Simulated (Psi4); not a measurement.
# B3LYP/6-31G(d) (spherical functions) run of HNO (nitroxyl)

What is the vertical electron affinity of HNO (nitroxyl) at B3LYP/6-31G* (spherical functions)? 

Program for the calculation: Psi4 1.11.

1 further run of the same task is left out (set aside as unsound or not needed).

**What was measured.**

From NIST CCCBDB, for the gas: dipole moment 1.67 D.

How close the calculation comes is told below.

## (1) The system as given

The species is HNO (3 atoms), meant as a singlet with charge 0. SMILES: `N=O`. The coordinates come from a PBE0-D4/def2-TZVP relaxation.

Bond lengths: N1–O2 1.190 Å, N1–H3 1.063 Å. Angles: O2–N1–H3 108.9°.

## (2) A single-point energy at B3LYP/6-31G(d) (spherical functions)

File job.inp:

```
memory 2200 mb

molecule m {
  N     -0.53611530     0.59108743    -0.22140031
  O      1.42731014     0.75059922     0.86265998
  H     -0.89119484    -1.34166775    -0.64127856
  units au
  symmetry c1
}

set {
  basis                6-31G*
  puream               true
  e_convergence        1e-09
  d_convergence        1e-08
  scf_type             pk
  dft_radial_points    99
  dft_spherical_points 590
}

e_tot, wfn = energy("b3lyp", return_wfn=True)
oeprop(wfn, "DIPOLE", "WIBERG_LOWDIN_INDICES", "MAYER_INDICES")
```

On the command line:

```sh
$ psi4 -i job.inp -o job.out -n 1
```

job.out:

```text
[...]
  Running in c1 symmetry.
[...]
  Nuclear repulsion =   30.697191757255840
[...]
  Multiplicity = 1
[...]
  Nalpha       = 8
  Nbeta        = 8
[...]
    Number of basis functions: 30
[...]
   @RKS iter   1:  -130.41671275390226   -2.64378e-01   1.07796e-02 ADIIS/DIIS
[...]
   @RKS iter  10:  -130.46451676878968   -6.25278e-13   2.03988e-09 DIIS
[...]
    Orbital Energies [Eh]
    ---------------------
    Doubly Occupied:
       1A    -19.229245     2A    -14.457384     3A     -1.188431
       4A     -0.723272     5A     -0.534372     6A     -0.467346
       7A     -0.452524     8A     -0.238038
[...]
  @RKS Final Energy:  -130.46451676878968
   => Energetics <=
    Nuclear Repulsion Energy =             30.6971917572558404
    One-Electron Energy =                -238.5756043875569503
    Two-Electron Energy =                  90.1703324421796140
    DFT Exchange-Correlation Energy =     -12.7564365806681863
    Empirical Dispersion Energy =           0.0000000000000000
    VV10 Nonlocal Energy =                  0.0000000000000000
    Total Energy =                       -130.4645167687896787
[...]
 Multipole Moments:
 ------------------------------------------------------------------------------------
     Multipole            Electronic (a.u.)      Nuclear  (a.u.)        Total (a.u.)
 ------------------------------------------------------------------------------------
 L = 1.  Multiply by 2.5417464519 to convert [e a0] to [Debye]
 Dipole X            :          0.5225030           -0.8153048           -0.2928018
 Dipole Y            :          0.4070385           -0.9732402           -0.5662017
 Dipole Z            :         -0.0000000            0.0000000           -0.0000000
 Magnitude           :                                                    0.6374302
[...]
```

It took 9 s on 1 thread of Intel Xeon at 2.50GHz (Skylake/Cascade Lake), shared host; peak memory 0.35 GiB.

## (3) The doublet anion: energy and gradient at UB3LYP/6-31G(d) (spherical functions)

File input.dat:

```
memory 2.2 GB

molecule molecule1 {
  -1 2
  N     -0.283700     0.312790    -0.117160
  O      0.755300     0.397200     0.456500
  H     -0.471600    -0.709980    -0.339350
  symmetry c1
}

set {
  reference uks
  puream true
  e_convergence 1e-09
  d_convergence 1e-08
  scf_type pk
  dft_radial_points 99
  dft_spherical_points 590
  maxiter 100
}

result, w = gradient("b3lyp/6-31G*", return_wfn=True)
oeprop(w, "MULLIKEN_CHARGES", "LOWDIN_CHARGES", "DIPOLE", title="B3LYP")
print_variables()
```

On the command line:

```sh
$ psi4 input.dat output.dat -n 1
```

output.dat:

```text
[...]
  Running in c1 symmetry.
[...]
  Nuclear repulsion =   30.697191710216298
[...]
  Multiplicity = 2
[...]
  Nalpha       = 9
  Nbeta        = 8
[...]
    Number of basis functions: 30
[...]
   @UKS iter   1:  -130.21402884311206   -6.16945e-02   2.23219e-02 DIIS/ADIIS
[...]
   @UKS iter  13:  -130.42779556921224   -4.83169e-13   3.74470e-09 DIIS
[...]
   @S^2 Observed:                7.529704840E-01
[...]
  @UKS Final Energy:  -130.42779556921224
   => Energetics <=
    Nuclear Repulsion Energy =             30.6971917102162983
    One-Electron Energy =                -244.8334198349288613
    Two-Electron Energy =                  96.8017422335619671
    DFT Exchange-Correlation Energy =     -13.0933096780616385
    Empirical Dispersion Energy =           0.0000000000000000
    VV10 Nonlocal Energy =                  0.0000000000000000
    Total Energy =                       -130.4277955692122362
[...]
  -Total Gradient:
     Atom            X                  Y                   Z
    ------   -----------------  -----------------  -----------------
       1        0.179271570886    -0.015250265673     0.000000000000
       2       -0.193032308172    -0.018105387914    -0.000000000000
       3        0.013762827781     0.033356363793    -0.000000000000
[...]
 Multipole Moments:
 ------------------------------------------------------------------------------------
     Multipole            Electronic (a.u.)      Nuclear  (a.u.)        Total (a.u.)
 ------------------------------------------------------------------------------------
 L = 1.  Multiply by 2.5417464519 to convert [e a0] to [Debye]
 Dipole X            :          0.9898356           -0.8153048            0.1745308
 Dipole Y            :          0.8002665           -0.9732402           -0.1729738
 Dipole Z            :          0.0000000           -0.0000000            0.0000000
 Magnitude           :                                                    0.2457253
[...]
  Mulliken Charges: (a.u.)
   Center  Symbol    Alpha    Beta     Spin     Total
       1     N     4.02639  3.41469  0.61170 -0.44108
       2     O     4.49869  4.07466  0.42403 -0.57335
       3     H     0.47492  0.51065 -0.03573  0.01443
   Total alpha =  9.00000, Total beta =  8.00000, Total charge = -1.00000
  Lowdin Charges: (a.u.)
   Center  Symbol    Alpha    Beta     Spin     Total
       1     N     4.05130  3.47088  0.58043 -0.52218
       2     O     4.46775  4.02555  0.44221 -0.49330
       3     H     0.48094  0.50358 -0.02263  0.01548
[...]
```

Wall time 15 s (1 thread of Intel Xeon at 2.50GHz (Skylake/Cascade Lake), shared host); peak memory 0.36 GiB.

## (4) Results

Level: B3LYP/6-31G* (spherical functions).

| quantity | value |
| --- | --- |
| singlet HNO: total energy | -130.46452 Eh |
| singlet HNO: dipole moment | 1.62 D |
| singlet HNO: HOMO energy | -6.48 eV |
| singlet HNO: LUMO energy | -2.69 eV |
| singlet HNO: HOMO–LUMO gap | 3.78 eV |
| doublet anion: total energy | -130.42780 Eh |
| doublet anion: HOMO energy (highest over α and β) | 4.67 eV |
| doublet anion: LUMO energy (lowest over α and β) | 8.89 eV |
| doublet anion: ⟨S²⟩ | 0.753 |
| doublet anion: largest force on an atom | 9.970 eV/Å |
| vertical electron affinity (to the doublet anion) | -0.999 eV |

In words: The anion lies 1.00 eV (23.0 kcal/mol) above the neutral: the electron isn't bound at this level, and such a value depends on the basis. Without diffuse functions anions come out too high. At B3LYP/6-31G*: The measured dipole moment is 1.67 D (NIST CCCBDB); the computed value is 0.05 D (3.0 %) too low. The HOMO (doublet anion) lies at positive energy, 4.67 eV; only total energies tell whether the electron is bound.
